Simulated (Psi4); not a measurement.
# C5H6 (2-methyl-1-buten-3-yne): B3LYP/6-31G(d) (Cartesian functions)

What is the energy change on altering one bond length of C5H6 (2-methyl-1-buten-3-yne) at B3LYP/6-31G* (Cartesian functions)? 

The results are computed with Psi4 1.11.

1 further run of the same task is left out (set aside as unsound or not needed).

**What was measured.**

From NIST CCCBDB, for the gas: dipole moment 0.51 D.

How close the calculation comes is told below.

## 1. The structure to begin with

C5H6 has 11 atoms, charge 0, and is taken as a singlet. As SMILES, `C#CC(=C)C`. The coordinates come from a PBE0-D4/def2-TZVP relaxation.

Bond lengths: C1–C2 1.203 Å, C2–C3 1.426 Å, C3–C4 1.335 Å, C3–C5 1.500 Å, C1–H6 1.064 Å, C4–H7 1.084 Å, C4–H8 1.082 Å, C5–H9 1.093 Å, C5–H10 1.093 Å, C5–H11 1.090 Å. Some angles: C1–C2–C3 177.6°, C2–C3–C4 120.8°, C2–C3–C5 116.1°, C4–C3–C5 123.1°, C2–C1–H6 179.2°, C3–C4–H7 120.7°, C3–C4–H8 121.4°, C3–C5–H9 110.6°, C3–C5–H10 110.6°, C3–C5–H11 110.8°.

## 2. A single-point energy at B3LYP/6-31G(d) (Cartesian functions)

File job.json:

```json
{
 "schema_name": "qcschema_input",
 "schema_version": 1,
 "molecule": {
  "schema_name": "qcschema_molecule",
  "schema_version": 2,
  "symbols": ["C", "C", "C", "C", "C", "H", "H", "H", "H", "H", "H"],
  "geometry": [-2.54187061, 3.33650045, 1.93432366, -1.48664754, 1.57981104, 0.95034327, -0.13795001, -0.44956585, -0.19936611, -1.35757925, -2.47459636, -1.07884464, 2.67679706, -0.15155604, -0.34563091, -3.50147354, 4.87681621, 2.80076309, -0.3305131, -4.01623493, -1.95246503, -3.39262531, -2.63390027, -0.9459969, 3.48200936, 0.07596699, 1.54296138, 3.17228325, 1.54012679, -1.42182994, 3.54153573, -1.79108242, -1.24551849],
  "molecular_charge": 0,
  "molecular_multiplicity": 1,
  "fix_symmetry": "c1",
  "fix_com": true,
  "fix_orientation": true
 },
 "driver": "energy",
 "model": {
  "method": "b3lyp",
  "basis": "6-31G*"
 },
 "keywords": {
  "reference": "rks",
  "puream": false,
  "e_convergence": 1e-09,
  "d_convergence": 1e-08,
  "scf_type": "pk",
  "dft_radial_points": 99,
  "dft_spherical_points": 590,
  "scf_properties": ["MAYER_INDICES", "LOWDIN_CHARGES", "DIPOLE"]
 }
}
```

On the command line:

```sh
$ psi4 --qcschema job.json -n 1 --memory 1600MB
```

stdout:

```text
[...]
  Running in c1 symmetry.
[...]
  Nuclear repulsion =  143.477209800662166
[...]
  Multiplicity = 1
[...]
  Nalpha       = 18
  Nbeta        = 18
[...]
    Number of basis functions: 87
[...]
   @RKS iter   1:  -193.72321587014676   -4.34574e-01   8.80624e-03 DIIS/ADIIS
[...]
   @RKS iter  12:  -194.05246802014670   -7.10543e-13   2.23097e-09 DIIS
[...]
    Orbital Energies [Eh]
    ---------------------
    Doubly Occupied:
       1A    -10.213975     2A    -10.186078     3A    -10.185740
       4A    -10.184582     5A    -10.180733     6A     -0.821239
       7A     -0.731948     8A     -0.693897     9A     -0.602039
      10A     -0.516688    11A     -0.478963    12A     -0.440828
      13A     -0.422913    14A     -0.387300    15A     -0.369145
      16A     -0.314797    17A     -0.270473    18A     -0.235677
[...]
  @RKS Final Energy:  -194.05246802014670
   => Energetics <=
    Nuclear Repulsion Energy =            143.4772098006621661
    One-Electron Energy =                -543.5330250428921772
    Two-Electron Energy =                 229.7063418253598002
    DFT Exchange-Correlation Energy =     -23.7029946032765295
    Empirical Dispersion Energy =           0.0000000000000000
    VV10 Nonlocal Energy =                  0.0000000000000000
    Total Energy =                       -194.0524680201467049
[...]
 Multipole Moments:
 ------------------------------------------------------------------------------------
     Multipole            Electronic (a.u.)      Nuclear  (a.u.)        Total (a.u.)
 ------------------------------------------------------------------------------------
 L = 1.  Multiply by 2.5417464519 to convert [e a0] to [Debye]
 Dipole X            :         14.2710134          -14.1122857            0.1587277
 Dipole Y            :         -9.1351105            9.0952518           -0.0398587
 Dipole Z            :         -6.3794666            6.3428657           -0.0366009
 Magnitude           :                                                    0.1676986
[...]
```

The result, in JSON:

```text
{
 "driver": "energy",
 "model": {
  "method": "b3lyp",
  "basis": "6-31G*"
 },
 "success": true,
 "return_result": -194.0524680201467,
 "properties": {
  "calcinfo_nbasis": 87,
  "calcinfo_nmo": 87,
  "calcinfo_nalpha": 18,
  "calcinfo_nbeta": 18,
  "calcinfo_natom": 11,
  "nuclear_repulsion_energy": 143.47720980066217,
  "return_energy": -194.0524680201467,
  "scf_one_electron_energy": -543.5330250428922,
  "scf_two_electron_energy": 229.7063418253598,
  "scf_xc_energy": -23.70299460327653,
  "scf_dipole_moment": [0.15872766350362255, -0.0398587368278438, -0.036600908846603275],
  "scf_total_energy": -194.0524680201467,
  "scf_iterations": 12
 }
}
```

Wall time 29 s (1 thread of Intel Xeon Platinum 8259CL at 2.50GHz (Skylake/Cascade Lake), shared host); peak memory 1 GiB.

## 3. The distorted shape: energy and gradient at B3LYP/6-31G(d) (Cartesian functions)

File c5h6.py:

```python
import psi4

psi4.set_memory('1600 MB')
psi4.set_num_threads(1)
psi4.core.set_output_file('run.log', False)

mol = psi4.geometry("""
0 1
C     -3.21618725     4.35114165     2.50915189
C     -2.16096418     2.59445224     1.52517150
C     -0.13795001    -0.44956585    -0.19936611
C     -1.35757925    -2.47459636    -1.07884464
C      2.67679706    -0.15155604    -0.34563091
H     -4.17579018     5.89145741     3.37559132
H     -0.33051310    -4.01623493    -1.95246503
H     -3.39262531    -2.63390027    -0.94599690
H      3.48200936     0.07596699     1.54296138
H      3.17228325     1.54012679    -1.42182994
H      3.54153573    -1.79108242    -1.24551849
units au
symmetry c1
no_reorient
no_com
""")

psi4.set_options({
    'puream': False,
    'e_convergence': 1e-09,
    'd_convergence': 1e-08,
    'scf_type': 'pk',
    'dft_radial_points': 99,
    'dft_spherical_points': 590,
})

e, wfn = psi4.gradient('b3lyp/6-31G*', return_wfn=True)
psi4.oeprop(wfn, 'LOWDIN_CHARGES', 'WIBERG_LOWDIN_INDICES', 'QUADRUPOLE')
print('gradient / Eh bohr^-1')
print(e.np.round(6))
print(f'energy = {wfn.energy():.10f} Eh')
```

On the command line:

```sh
$ python c5h6.py
```

run.log:

```text
[...]
  Running in c1 symmetry.
[...]
  Nuclear repulsion =  130.721473181229896
[...]
  Multiplicity = 1
[...]
  Nalpha       = 18
  Nbeta        = 18
[...]
    Number of basis functions: 87
[...]
   @RKS iter   1:  -193.59154580508755   -7.74106e-01   9.26409e-03 ADIIS/DIIS
[...]
   @RKS iter  12:  -193.94090854211103   -3.43903e-12   3.21234e-09 DIIS
[...]
  @RKS Final Energy:  -193.94090854211103
   => Energetics <=
    Nuclear Repulsion Energy =            130.7214731812298965
    One-Electron Energy =                -517.9513969198972063
    Two-Electron Energy =                 216.8355427314039332
    DFT Exchange-Correlation Energy =     -23.5465275348476517
    Empirical Dispersion Energy =           0.0000000000000000
    VV10 Nonlocal Energy =                  0.0000000000000000
    Total Energy =                       -193.9409085421110319
[...]
  -Total Gradient:
     Atom            X                  Y                   Z
    ------   -----------------  -----------------  -----------------
       1        0.006584334088    -0.010805396418    -0.006065099751
       2       -0.053706459216     0.082219682368     0.046491700901
       3        0.023835745762    -0.026200443399    -0.015529722887
       4        0.016788755249    -0.025691893449    -0.014522930286
       5        0.008667669918    -0.022503410646    -0.012185333034
       6        0.001060920129    -0.001583161016    -0.000895567454
       7       -0.003313858140    -0.000014334895     0.000333602993
       8        0.001746905168     0.002358485300     0.000985542431
       9       -0.002336868580     0.000018317782    -0.001469365093
      10       -0.002092939973    -0.001445020816     0.001333726718
      11        0.002765332499     0.003646892311     0.001523351109
[...]
 Multipole Moments:
 ------------------------------------------------------------------------------------
     Multipole            Electronic (a.u.)      Nuclear  (a.u.)        Total (a.u.)
 ------------------------------------------------------------------------------------
 L = 1.  Multiply by 2.5417464519 to convert [e a0] to [Debye]
 Dipole X            :         23.3996520          -22.8784020            0.5212500
 Dipole Y            :        -22.8346218           22.2855874           -0.5490344
 Dipole Z            :        -14.1431528           13.8156327           -0.3275201
 Magnitude           :                                                    0.8248695
 L = 2.  Multiply by 1.3450342976 to convert [e a0^2] to [Debye ang]
 Quadrupole XX       :       -229.0790778          208.0321390          -21.0469388
 Quadrupole XY       :        114.5289312         -115.0400480           -0.5111168
[...]
```

The script printed:

```text
gradient / Eh bohr^-1
[[ 6.5840e-03 -1.0805e-02 -6.0650e-03]
 [-5.3706e-02  8.2220e-02  4.6492e-02]
 [ 2.3836e-02 -2.6200e-02 -1.5530e-02]
 [ 1.6789e-02 -2.5692e-02 -1.4523e-02]
 [ 8.6680e-03 -2.2503e-02 -1.2185e-02]
 [ 1.0610e-03 -1.5830e-03 -8.9600e-04]
 [-3.3140e-03 -1.4000e-05  3.3400e-04]
 [ 1.7470e-03  2.3580e-03  9.8600e-04]
 [-2.3370e-03  1.8000e-05 -1.4690e-03]
 [-2.0930e-03 -1.4450e-03  1.3340e-03]
 [ 2.7650e-03  3.6470e-03  1.5230e-03]]
energy = -193.9409085421 Eh
```

Run time: 34 s. Hardware: 1 thread of Intel Xeon Platinum 8259CL at 2.50GHz (Skylake/Cascade Lake), shared host; peak memory 0.96 GiB.

## 4. Outcome

At B3LYP/6-31G* (Cartesian functions):

```
                                                         quantity          value
                                        first shape: total energy  -194.05247 Eh
                                       first shape: dipole moment         0.43 D
                                         first shape: HOMO energy       -6.41 eV
                                         first shape: LUMO energy       -0.41 eV
                                       first shape: HOMO–LUMO gap        6.00 eV
                                    distorted shape: total energy  -193.94091 Eh
                                   distorted shape: dipole moment         2.10 D
                                     distorted shape: HOMO energy       -6.95 eV
                                     distorted shape: LUMO energy       -1.41 eV
                                   distorted shape: HOMO–LUMO gap        5.54 eV
                        distorted shape: largest force on an atom     5.587 eV/Å
energy change with the C2–C3 bond stretched from 1.426 to 2.139 Å       3.036 eV
```

What this shows: With the C2–C3 bond stretched from 1.426 to 2.139 Å the energy rises by 3.04 eV (70 kcal/mol). The first shape isn't relaxed at this level, so the change isn't measured from a minimum. The measured dipole moment is 0.51 D (NIST CCCBDB); the computed value is 0.08 D (16 %) too low.
